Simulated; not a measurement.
Cr (bcc (W type), space group No. 229) is relaxed with plane-wave PAW PBE. What lattice parameters of the conventional cell result?

a = 2.866 Å.

These are the values of the symmetrised cell.

Measured, for comparison: a (Å) 2.877 [static lattice; 0 K; as given in H. Levämäki, M. P. J. Punkkinen, K. Kokko et al., Physical Review B (2014), arXiv:1402.3671] against 2.866. The calculation is for a static lattice.

Space group Im-3m (bcc (W type)). The cell was relaxed with PBE under the symmetry of its start, as lowered by the spin order. The final state is antiferromagnetic, chosen from 3 collinear starts compared on coarse meshes (ties went to the first, and starts can fall back to one state), not a proven ground state. Textbook magnetic order: a spin-density-wave antiferromagnet.

Potentials: the later of the program's two PAW sets.
